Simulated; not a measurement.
TiC (rock salt, space group No. 225), DFT-r²SCAN with PAW potentials, all energies at zero smearing, with the estimated change up to a 700 eV cutoff added, with one set of potentials and settings (totals compare only within such a set). Cell of 2 atoms (1 Ti, 1 C): -2758.017 eV.

```tsv
element	reference phase	E (eV/atom)
Ti	P6/mmm, 3 atoms in the cell	-2504.3941
C	P6_3/mmc, 4 atoms in the cell	-251.6688
```

Formation energy per atom, worked out: (-2758.017 − 1×(-2504.3941) − 1×(-251.6688))/2 = -0.977 eV/atom (-94 kJ per mol of atoms), at 0 K, without zero-point energy or fitted corrections.

Measured, for comparison: ΔH_f (eV/atom) -0.96 [room temperature; 298 K; as given in Amanda Wang, Ryan Kingsbury, Matthew McDermott et al., Scientific Reports (2021), doi:10.1038/s41598-021-94550-5] against -0.98. The calculation is for a static lattice.

Space group Fm-3m (rock salt). The cell was relaxed with r²SCAN under the symmetry of its start. No spin polarisation was allowed. The references are the lowest solids computed at this level, not always the standard phases.

Potentials: the earlier of the program's two PAW sets. The files were generated under PBE; for other functionals the program regenerates the frozen cores, and for LDA and PBEsol the local potential too.
